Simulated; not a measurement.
# AlNH₃ (quartet): PBE, r2SCAN, PBE0, B3LYP, wB97M-V, B2PLYP over a scan of the distance Al1–H4 along a hydrogen transfer, cc-pVTZ

How well do these functionals follow the top wave-function level for AlNH₃ (quartet) over a scan of the distance Al1–H4 along a hydrogen transfer?

Method: cc-pVTZ, all electrons in the functionals, frozen cores in the correlation of double hybrids and RPA; program: unnamed code, Gaussian basis.

The runs, in order: PBE, r2SCAN, PBE0, B3LYP, wB97M-V, B2PLYP, at 1.586 Å; 1.685 Å; 1.884 Å; 2.082 Å; 2.281 Å.

5 further runs of the same task are left out: 5 for a known fault of the program.

## Step 1: The geometry

The geometry derives from fragments relaxed apart (PBE0/def2-TZVP) and kept rigid, so it is no stationary point. A hydrogen atom is moved between rigid fragments.

5 atoms, charge 0, spin multiplicity 4.

Atoms are counted from 1 here; the program's logs count them from 0.

Bond lengths: Al1–H2 1.586 Å, Al1–H3 1.586 Å, Al1–H4 1.586 Å. Angles: H2–Al1–H3 120.0°, H2–Al1–H4 120.0°, H3–Al1–H4 120.0°.

No dispersion term is added; wB97M-V holds VV10 nonlocal correlation. B3LYP takes the VWN-RPA correlation.

The geometry shown and the zero of energy belong to the point 1.586 Å. The yardstick, UCCSDT(Q), and other wave-function levels (R restricted, U unrestricted, valence and pair active spaces) come from earlier runs.

## Step 2: PBE, 1.586 Å

in.yaml

```yaml
crystal:
  periodic: [false, false, false]
  atoms:
    - {symbol: Al, position_ang: [-1.056898, 0.000000, 0.000000]}
    - {symbol: H, position_ang: [-1.849822, 1.373384, 0.000000]}
    - {symbol: H, position_ang: [-1.849822, -1.373384, 0.000000]}
    - {symbol: H, position_ang: [0.528950, 0.000000, 0.000000]}
    - {symbol: N, position_ang: [2.264102, 0.000000, 0.000000]}
basis:
  gaussian: {orbitals: cc-pVTZ}
magnetization: {spin_polarized: true, initial_magnetization: 3}
hamiltonian: {xc: {name: PBE}}
output: {orbitals: {seedname: orbitals}}
```

On the command line:

```console
$ dft run in.yaml --threads 2 --pin off --events-out ev --progress --plain --max-ram 24576MiB --backend cuda --devices 0, --max-vram 18GiB
```

Standard output, shortened:

```text
Functional definition: PBE
  name "PBE"
  cite "Perdew, Burke & Ernzerhof, Phys. Rev. Lett. 77, 3865 (1996) doi:10.1103/PhysRevLett.77.3865"
  parent pbe
[...]
628 factors; their error is unknown
[...]
mean field -8124.72062076 eV, -298.5779756796 hartree, gradient 4.0e-5 eV, S^2 3.754038; 0 other end points of the search recorded, 0 dependent functions left out
reference -8124.72066109 eV, -298.5779771616 hartree; 13, 10 occupied and 93, 96 virtual orbitals, 628 factors
Total energy: -8124.72066109 eV, -298.5779771616 hartree
```

Wall time 3.8 s (1 × H100 (card shared with other runs) with 2 threads of AMD EPYC 7R13, shared host); peak host memory 0.76 GiB.

From the report: ⟨S²⟩ of the determinant 3.754 (pure quartet: 3.75).

## Step 3: PBE, 1.685 Å

in.yaml

```yaml
crystal:
  periodic: [false, false, false]
  atoms:
    - {symbol: Al, position_ang: [-1.059169, 0.000000, 0.000000]}
    - {symbol: H, position_ang: [-1.852092, 1.373384, 0.000000]}
    - {symbol: H, position_ang: [-1.852092, -1.373384, 0.000000]}
    - {symbol: H, position_ang: [0.625831, 0.000000, 0.000000]}
    - {symbol: N, position_ang: [2.261831, 0.000000, 0.000000]}
basis:
  gaussian: {orbitals: cc-pVTZ}
magnetization: {spin_polarized: true, initial_magnetization: 3}
hamiltonian: {xc: {name: PBE}}
output: {orbitals: {seedname: orbitals}}
```

Same command.

Standard output, shortened:

```text
Functional definition: PBE
  name "PBE"
  cite "Perdew, Burke & Ernzerhof, Phys. Rev. Lett. 77, 3865 (1996) doi:10.1103/PhysRevLett.77.3865"
  parent pbe
[...]
628 factors; their error is unknown
[...]
mean field -8124.73134208 eV, -298.5783696807 hartree, gradient 4.3e-5 eV, S^2 3.755388; 0 other end points of the search recorded, 0 dependent functions left out
reference -8124.73138236 eV, -298.5783711610 hartree; 13, 10 occupied and 93, 96 virtual orbitals, 628 factors
Total energy: -8124.73138236 eV, -298.5783711610 hartree
```

It took 7 s on 1 × H100 (card shared with other runs) with 2 threads of AMD EPYC 7R13, shared host; peak host memory 0.76 GiB.

From the report: ⟨S²⟩ of the determinant 3.755 (pure quartet: 3.75).

From 1.586 Å: -0.011 eV.

## Step 4: PBE, 1.884 Å

in.yaml

```yaml
crystal:
  periodic: [false, false, false]
  atoms:
    - {symbol: Al, position_ang: [-1.063726, 0.000000, 0.000000]}
    - {symbol: H, position_ang: [-1.856650, 1.373384, 0.000000]}
    - {symbol: H, position_ang: [-1.856650, -1.373384, 0.000000]}
    - {symbol: H, position_ang: [0.820274, 0.000000, 0.000000]}
    - {symbol: N, position_ang: [2.257274, 0.000000, 0.000000]}
basis:
  gaussian: {orbitals: cc-pVTZ}
magnetization: {spin_polarized: true, initial_magnetization: 3}
hamiltonian: {xc: {name: PBE}}
output: {orbitals: {seedname: orbitals}}
```

Launched as before.

Standard output, shortened:

```text
Functional definition: PBE
  name "PBE"
  cite "Perdew, Burke & Ernzerhof, Phys. Rev. Lett. 77, 3865 (1996) doi:10.1103/PhysRevLett.77.3865"
  parent pbe
[...]
628 factors; their error is unknown
[...]
mean field -8124.72009557 eV, -298.5779563792 hartree, gradient 1.8e-5 eV, S^2 3.758415; 0 other end points of the search recorded, 0 dependent functions left out
reference -8124.72013636 eV, -298.5779578782 hartree; 13, 10 occupied and 93, 96 virtual orbitals, 628 factors
Total energy: -8124.72013636 eV, -298.5779578782 hartree
```

Wall time 2.5 s (1 × H100 (card shared with other runs) with 2 threads of AMD EPYC 7R13, shared host); peak host memory 0.77 GiB.

From the report: ⟨S²⟩ of the determinant 3.758 (pure quartet: 3.75).

From 1.586 Å: +0.001 eV.

## Step 5: PBE, 2.082 Å

in.yaml

```yaml
crystal:
  periodic: [false, false, false]
  atoms:
    - {symbol: Al, position_ang: [-1.068260, 0.000000, 0.000000]}
    - {symbol: H, position_ang: [-1.861184, 1.373384, 0.000000]}
    - {symbol: H, position_ang: [-1.861184, -1.373384, 0.000000]}
    - {symbol: H, position_ang: [1.013740, 0.000000, 0.000000]}
    - {symbol: N, position_ang: [2.252740, 0.000000, 0.000000]}
basis:
  gaussian: {orbitals: cc-pVTZ}
magnetization: {spin_polarized: true, initial_magnetization: 3}
hamiltonian: {xc: {name: PBE}}
output: {orbitals: {seedname: orbitals}}
```

The command is unchanged.

Standard output, shortened:

```text
Functional definition: PBE
  name "PBE"
  cite "Perdew, Burke & Ernzerhof, Phys. Rev. Lett. 77, 3865 (1996) doi:10.1103/PhysRevLett.77.3865"
  parent pbe
[...]
628 factors; their error is unknown
[...]
mean field -8124.90923983 eV, -298.5849073024 hartree, gradient 1.4e-5 eV, S^2 3.757527; 0 other end points of the search recorded, 0 dependent functions left out
reference -8124.90928170 eV, -298.5849088412 hartree; 13, 10 occupied and 93, 96 virtual orbitals, 628 factors
Total energy: -8124.90928170 eV, -298.5849088412 hartree
```

Run time: 5.5 s. Hardware: 1 × H100 (card shared with other runs) with 2 threads of AMD EPYC 7R13, shared host; peak host memory 0.76 GiB.

From the report: ⟨S²⟩ of the determinant 3.758 (pure quartet: 3.75).

From 1.586 Å: -0.189 eV.

## Step 6: PBE, 2.281 Å

in.yaml

```yaml
crystal:
  periodic: [false, false, false]
  atoms:
    - {symbol: Al, position_ang: [-1.072818, 0.000000, 0.000000]}
    - {symbol: H, position_ang: [-1.865742, 1.373384, 0.000000]}
    - {symbol: H, position_ang: [-1.865742, -1.373384, 0.000000]}
    - {symbol: H, position_ang: [1.208182, 0.000000, 0.000000]}
    - {symbol: N, position_ang: [2.248182, 0.000000, 0.000000]}
basis:
  gaussian: {orbitals: cc-pVTZ}
magnetization: {spin_polarized: true, initial_magnetization: 3}
hamiltonian: {xc: {name: PBE}}
output: {orbitals: {seedname: orbitals}}
```

Launched as before.

Standard output, shortened:

```text
Functional definition: PBE
  name "PBE"
  cite "Perdew, Burke & Ernzerhof, Phys. Rev. Lett. 77, 3865 (1996) doi:10.1103/PhysRevLett.77.3865"
  parent pbe
[...]
628 factors; their error is unknown
[...]
mean field -8125.03069971 eV, -298.5893708707 hartree, gradient 3.4e-5 eV, S^2 3.755763; 0 other end points of the search recorded, 0 dependent functions left out
reference -8125.03074243 eV, -298.5893724407 hartree; 13, 10 occupied and 93, 96 virtual orbitals, 628 factors
Total energy: -8125.03074243 eV, -298.5893724407 hartree
```

It took 8.5 s on 1 × H100 (card shared with other runs) with 2 threads of AMD EPYC 7R13, shared host; peak host memory 0.76 GiB.

From the report: ⟨S²⟩ of the determinant 3.756 (pure quartet: 3.75).

From 1.586 Å: -0.310 eV.

## Step 7: r2SCAN, 1.586 Å

in.yaml

```yaml
crystal:
  periodic: [false, false, false]
  atoms:
    - {symbol: Al, position_ang: [-1.056898, 0.000000, 0.000000]}
    - {symbol: H, position_ang: [-1.849822, 1.373384, 0.000000]}
    - {symbol: H, position_ang: [-1.849822, -1.373384, 0.000000]}
    - {symbol: H, position_ang: [0.528950, 0.000000, 0.000000]}
    - {symbol: N, position_ang: [2.264102, 0.000000, 0.000000]}
basis:
  gaussian: {orbitals: cc-pVTZ}
magnetization: {spin_polarized: true, initial_magnetization: 3}
hamiltonian: {xc: {name: r2SCAN}}
output: {forces: true}
```

Same command.

Standard output:

```text
Functional definition: r2SCAN
  name "r2SCAN"
  cite "Furness, Kaplan, Ning, Perdew & Sun, J. Phys. Chem. Lett. 11, 8208 (2020) doi:10.1021/acs.jpclett.0c02405"
  cite "Furness, Kaplan, Ning, Perdew & Sun, J. Phys. Chem. Lett. 11, 9248 (2020) doi:10.1021/acs.jpclett.0c03077"
  parent r2scan
  parameter k0 = 0.174
  parameter k1 = 0.065
  parameter a1 = 4.9479
  exchange = r2scan_x(k0 = k0, k1 = k1, a1 = a1)
  correlation = r2scan_c
628 factors; their error is unknown
mean field evaluation 1: about -8128.2819 eV, gradient 1.2e1 eV
mean field evaluation 2: about -8128.8215 eV, gradient 8.2e0 eV
mean field evaluation 4: about -8129.1718 eV, gradient 4.4e-1 eV
mean field evaluation 8: about -8129.1595 eV, gradient 9.2e-2 eV
mean field evaluation 16: about -8129.1595 eV, gradient 7.0e-5 eV
mean field -8129.15948210 eV, -298.7411008249 hartree, gradient 7.0e-5 eV, S^2 3.758200; 0 other end points of the search recorded, 0 dependent functions left out
the calculation of the forces begins
reference -8129.15949781 eV, -298.7411014025 hartree; 13, 10 occupied and 93, 96 virtual orbitals, 628 factors
Total energy: -8129.15949781 eV, -298.7411014025 hartree
Atom 0 at    -1.056898     0.000000     0.000000 Å, force    -0.587985     0.000000     0.000000 eV/Å
Atom 1 at    -1.849822     1.373384     0.000000 Å, force    -0.009318     0.035537     0.000000 eV/Å
Atom 2 at    -1.849822    -1.373384     0.000000 Å, force    -0.009318    -0.035537    -0.000000 eV/Å
Atom 3 at     0.528950     0.000000     0.000000 Å, force     0.090788     0.000000    -0.000000 eV/Å
Atom 4 at     2.264102     0.000000     0.000000 Å, force     0.515832    -0.000000     0.000000 eV/Å
Dipole moment:    -0.133673     0.000000    -0.000000 e Å
```

Run time: 4.2 s. Hardware: 1 × H100 (card shared with other runs) with 2 threads of AMD EPYC 7R13, shared host; peak host memory 0.78 GiB.

From the report: ⟨S²⟩ of the determinant 3.758 (pure quartet: 3.75).

## Step 8: r2SCAN, 1.685 Å

in.yaml

```yaml
crystal:
  periodic: [false, false, false]
  atoms:
    - {symbol: Al, position_ang: [-1.059169, 0.000000, 0.000000]}
    - {symbol: H, position_ang: [-1.852092, 1.373384, 0.000000]}
    - {symbol: H, position_ang: [-1.852092, -1.373384, 0.000000]}
    - {symbol: H, position_ang: [0.625831, 0.000000, 0.000000]}
    - {symbol: N, position_ang: [2.261831, 0.000000, 0.000000]}
basis:
  gaussian: {orbitals: cc-pVTZ}
magnetization: {spin_polarized: true, initial_magnetization: 3}
hamiltonian: {xc: {name: r2SCAN}}
output: {forces: true}
```

Launched as before.

Standard output:

```text
Functional definition: r2SCAN
  name "r2SCAN"
  cite "Furness, Kaplan, Ning, Perdew & Sun, J. Phys. Chem. Lett. 11, 8208 (2020) doi:10.1021/acs.jpclett.0c02405"
  cite "Furness, Kaplan, Ning, Perdew & Sun, J. Phys. Chem. Lett. 11, 9248 (2020) doi:10.1021/acs.jpclett.0c03077"
  parent r2scan
  parameter k0 = 0.174
  parameter k1 = 0.065
  parameter a1 = 4.9479
  exchange = r2scan_x(k0 = k0, k1 = k1, a1 = a1)
  correlation = r2scan_c
628 factors; their error is unknown
mean field evaluation 1: about -8128.1400 eV, gradient 1.3e1 eV
mean field evaluation 2: about -8128.4724 eV, gradient 1.1e1 eV
mean field evaluation 4: about -8129.1416 eV, gradient 5.6e-1 eV
mean field evaluation 8: about -8129.1296 eV, gradient 1.0e-1 eV
mean field evaluation 16: about -8129.1296 eV, gradient 7.3e-5 eV
mean field -8129.12958829 eV, -298.7400022476 hartree, gradient 7.3e-5 eV, S^2 3.761055; 0 other end points of the search recorded, 0 dependent functions left out
the calculation of the forces begins
reference -8129.12960404 eV, -298.7400028265 hartree; 13, 10 occupied and 93, 96 virtual orbitals, 628 factors
Total energy: -8129.12960404 eV, -298.7400028265 hartree
Atom 0 at    -1.059169     0.000000     0.000000 Å, force     0.228938    -0.000000    -0.000000 eV/Å
Atom 1 at    -1.852092     1.373384     0.000000 Å, force    -0.000362     0.041608     0.000000 eV/Å
Atom 2 at    -1.852092    -1.373384     0.000000 Å, force    -0.000362    -0.041608     0.000000 eV/Å
Atom 3 at     0.625831     0.000000     0.000000 Å, force    -0.584291     0.000000     0.000000 eV/Å
Atom 4 at     2.261831     0.000000     0.000000 Å, force     0.356076    -0.000000    -0.000000 eV/Å
Dipole moment:    -0.181390     0.000000     0.000000 e Å
```

Wall time 6.5 s (1 × H100 (card shared with other runs) with 2 threads of AMD EPYC 7R13, shared host); peak host memory 0.78 GiB.

From the report: ⟨S²⟩ of the determinant 3.761 (pure quartet: 3.75).

From 1.586 Å: +0.030 eV.

## Step 9: r2SCAN, 1.884 Å

in.yaml

```yaml
crystal:
  periodic: [false, false, false]
  atoms:
    - {symbol: Al, position_ang: [-1.063726, 0.000000, 0.000000]}
    - {symbol: H, position_ang: [-1.856650, 1.373384, 0.000000]}
    - {symbol: H, position_ang: [-1.856650, -1.373384, 0.000000]}
    - {symbol: H, position_ang: [0.820274, 0.000000, 0.000000]}
    - {symbol: N, position_ang: [2.257274, 0.000000, 0.000000]}
basis:
  gaussian: {orbitals: cc-pVTZ}
magnetization: {spin_polarized: true, initial_magnetization: 3}
hamiltonian: {xc: {name: r2SCAN}}
```

The command is unchanged.

Standard output, shortened:

```text
Functional definition: r2SCAN
  name "r2SCAN"
  cite "Furness, Kaplan, Ning, Perdew & Sun, J. Phys. Chem. Lett. 11, 8208 (2020) doi:10.1021/acs.jpclett.0c02405"
  cite "Furness, Kaplan, Ning, Perdew & Sun, J. Phys. Chem. Lett. 11, 9248 (2020) doi:10.1021/acs.jpclett.0c03077"
  parent r2scan
[...]
628 factors; their error is unknown
[...]
mean field -8129.02657789 eV, -298.7362166852 hartree, gradient 8.2e-5 eV, S^2 3.768720; 0 other end points of the search recorded, 0 dependent functions left out
reference -8129.02659373 eV, -298.7362172674 hartree; 13, 10 occupied and 93, 96 virtual orbitals, 628 factors
Total energy: -8129.02659373 eV, -298.7362172674 hartree
```

Run time: 2.3 s. Hardware: 1 × H100 (card shared with other runs) with 2 threads of AMD EPYC 7R13, shared host; peak host memory 0.78 GiB.

From the report: ⟨S²⟩ of the determinant 3.769 (pure quartet: 3.75).

From 1.586 Å: +0.133 eV.

## Step 10: r2SCAN, 2.082 Å

in.yaml

```yaml
crystal:
  periodic: [false, false, false]
  atoms:
    - {symbol: Al, position_ang: [-1.068260, 0.000000, 0.000000]}
    - {symbol: H, position_ang: [-1.861184, 1.373384, 0.000000]}
    - {symbol: H, position_ang: [-1.861184, -1.373384, 0.000000]}
    - {symbol: H, position_ang: [1.013740, 0.000000, 0.000000]}
    - {symbol: N, position_ang: [2.252740, 0.000000, 0.000000]}
basis:
  gaussian: {orbitals: cc-pVTZ}
magnetization: {spin_polarized: true, initial_magnetization: 3}
hamiltonian: {xc: {name: r2SCAN}}
output: {forces: true}
```

Launched as before.

Standard output:

```text
Functional definition: r2SCAN
  name "r2SCAN"
  cite "Furness, Kaplan, Ning, Perdew & Sun, J. Phys. Chem. Lett. 11, 8208 (2020) doi:10.1021/acs.jpclett.0c02405"
  cite "Furness, Kaplan, Ning, Perdew & Sun, J. Phys. Chem. Lett. 11, 9248 (2020) doi:10.1021/acs.jpclett.0c03077"
  parent r2scan
  parameter k0 = 0.174
  parameter k1 = 0.065
  parameter a1 = 4.9479
  exchange = r2scan_x(k0 = k0, k1 = k1, a1 = a1)
  correlation = r2scan_c
628 factors; their error is unknown
mean field evaluation 1: about -8127.7549 eV, gradient 1.6e1 eV
mean field evaluation 2: about -8126.9741 eV, gradient 2.0e1 eV
mean field evaluation 4: about -8129.1815 eV, gradient 6.7e-1 eV
mean field evaluation 8: about -8129.1719 eV, gradient 2.8e-2 eV
mean field evaluation 16: about -8129.1719 eV, gradient 3.5e-5 eV
mean field -8129.17192667 eV, -298.7415581544 hartree, gradient 3.5e-5 eV, S^2 3.767063; 0 other end points of the search recorded, 0 dependent functions left out
the calculation of the forces begins
reference -8129.17194278 eV, -298.7415587466 hartree; 13, 10 occupied and 93, 96 virtual orbitals, 628 factors
Total energy: -8129.17194278 eV, -298.7415587466 hartree
Atom 0 at    -1.068260     0.000000     0.000000 Å, force     0.158820    -0.000000    -0.000000 eV/Å
Atom 1 at    -1.861184     1.373384     0.000000 Å, force    -0.072951     0.116637     0.000000 eV/Å
Atom 2 at    -1.861184    -1.373384     0.000000 Å, force    -0.072951    -0.116637     0.000000 eV/Å
Atom 3 at     1.013740     0.000000     0.000000 Å, force     1.363943     0.000000     0.000000 eV/Å
Atom 4 at     2.252740     0.000000     0.000000 Å, force    -1.376861     0.000000     0.000000 eV/Å
Dipole moment:    -0.247325     0.000000     0.000000 e Å
```

It took 10 s on 1 × H100 (card shared with other runs) with 2 threads of AMD EPYC 7R13, shared host; peak host memory 0.78 GiB.

From the report: ⟨S²⟩ of the determinant 3.767 (pure quartet: 3.75).

From 1.586 Å: -0.012 eV.

## Step 11: r2SCAN, 2.281 Å

in.yaml

```yaml
crystal:
  periodic: [false, false, false]
  atoms:
    - {symbol: Al, position_ang: [-1.072818, 0.000000, 0.000000]}
    - {symbol: H, position_ang: [-1.865742, 1.373384, 0.000000]}
    - {symbol: H, position_ang: [-1.865742, -1.373384, 0.000000]}
    - {symbol: H, position_ang: [1.208182, 0.000000, 0.000000]}
    - {symbol: N, position_ang: [2.248182, 0.000000, 0.000000]}
basis:
  gaussian: {orbitals: cc-pVTZ}
magnetization: {spin_polarized: true, initial_magnetization: 3}
hamiltonian: {xc: {name: r2SCAN}}
output: {forces: true}
```

The command is unchanged.

Standard output:

```text
Functional definition: r2SCAN
  name "r2SCAN"
  cite "Furness, Kaplan, Ning, Perdew & Sun, J. Phys. Chem. Lett. 11, 8208 (2020) doi:10.1021/acs.jpclett.0c02405"
  cite "Furness, Kaplan, Ning, Perdew & Sun, J. Phys. Chem. Lett. 11, 9248 (2020) doi:10.1021/acs.jpclett.0c03077"
  parent r2scan
  parameter k0 = 0.174
  parameter k1 = 0.065
  parameter a1 = 4.9479
  exchange = r2scan_x(k0 = k0, k1 = k1, a1 = a1)
  correlation = r2scan_c
628 factors; their error is unknown
mean field evaluation 1: about -8127.7524 eV, gradient 1.8e1 eV
mean field evaluation 2: about -8127.6126 eV, gradient 1.8e1 eV
mean field evaluation 4: about -8129.3379 eV, gradient 5.1e-1 eV
mean field evaluation 8: about -8129.3273 eV, gradient 1.2e-1 eV
mean field evaluation 16: about -8129.3273 eV, gradient 4.7e-5 eV
mean field -8129.32729529 eV, -298.7472678459 hartree, gradient 4.7e-5 eV, S^2 3.761988; 0 other end points of the search recorded, 0 dependent functions left out
the calculation of the forces begins
reference -8129.32731165 eV, -298.7472684471 hartree; 13, 10 occupied and 93, 96 virtual orbitals, 628 factors
Total energy: -8129.32731165 eV, -298.7472684471 hartree
Atom 0 at    -1.072818     0.000000     0.000000 Å, force    -0.181478    -0.000000    -0.000000 eV/Å
Atom 1 at    -1.865742     1.373384     0.000000 Å, force    -0.111642     0.142942     0.000000 eV/Å
Atom 2 at    -1.865742    -1.373384     0.000000 Å, force    -0.111642    -0.142942     0.000000 eV/Å
Atom 3 at     1.208182     0.000000     0.000000 Å, force    -0.892596     0.000000    -0.000000 eV/Å
Atom 4 at     2.248182     0.000000     0.000000 Å, force     1.297358     0.000000     0.000000 eV/Å
Dipole moment:    -0.242461     0.000000    -0.000000 e Å
```

It took 6.5 s on 1 × H100 (card shared with other runs) with 2 threads of AMD EPYC 7R13, shared host; peak host memory 0.79 GiB.

From the report: ⟨S²⟩ of the determinant 3.762 (pure quartet: 3.75).

From 1.586 Å: -0.168 eV.

## Step 12: PBE0, 1.586 Å

in.yaml

```yaml
crystal:
  periodic: [false, false, false]
  atoms:
    - {symbol: Al, position_ang: [-1.056898, 0.000000, 0.000000]}
    - {symbol: H, position_ang: [-1.849822, 1.373384, 0.000000]}
    - {symbol: H, position_ang: [-1.849822, -1.373384, 0.000000]}
    - {symbol: H, position_ang: [0.528950, 0.000000, 0.000000]}
    - {symbol: N, position_ang: [2.264102, 0.000000, 0.000000]}
basis:
  gaussian: {orbitals: cc-pVTZ}
magnetization: {spin_polarized: true, initial_magnetization: 3}
hamiltonian: {xc: {name: PBE0}}
output: {forces: true, orbitals: {seedname: orbitals}}
```

Same command.

Standard output, shortened:

```text
Functional definition: PBE0
  name "PBE0"
  cite "Adamo & Barone, J. Chem. Phys. 110, 6158 (1999) doi:10.1063/1.478522"
  cite "Perdew, Burke & Ernzerhof, Phys. Rev. Lett. 77, 3865 (1996) doi:10.1103/PhysRevLett.77.3865"
  parent pbe
[...]
643 factors; their error is unknown
[...]
mean field -8125.70125691 eV, -298.6140133933 hartree, gradient 8.8e-5 eV, S^2 3.756014; 0 other end points of the search recorded, 0 dependent functions left out
[...]
Atom 1 at    -1.849822     1.373384     0.000000 Å, force    -0.027609     0.057367    -0.000000 eV/Å
Atom 2 at    -1.849822    -1.373384     0.000000 Å, force    -0.027609    -0.057367    -0.000000 eV/Å
Atom 3 at     0.528950     0.000000     0.000000 Å, force    -0.021854     0.000000     0.000000 eV/Å
Atom 4 at     2.264102     0.000000     0.000000 Å, force     0.607756    -0.000000    -0.000000 eV/Å
Dipole moment:    -0.103952     0.000000    -0.000000 e Å
```

Run time: 6 s. Hardware: 1 × H100 (card shared with other runs) with 2 threads of AMD EPYC 7R13, shared host; peak host memory 0.79 GiB.

From the report: ⟨S²⟩ of the determinant 3.756 (pure quartet: 3.75).

(Part 1 of 3 ends here.)
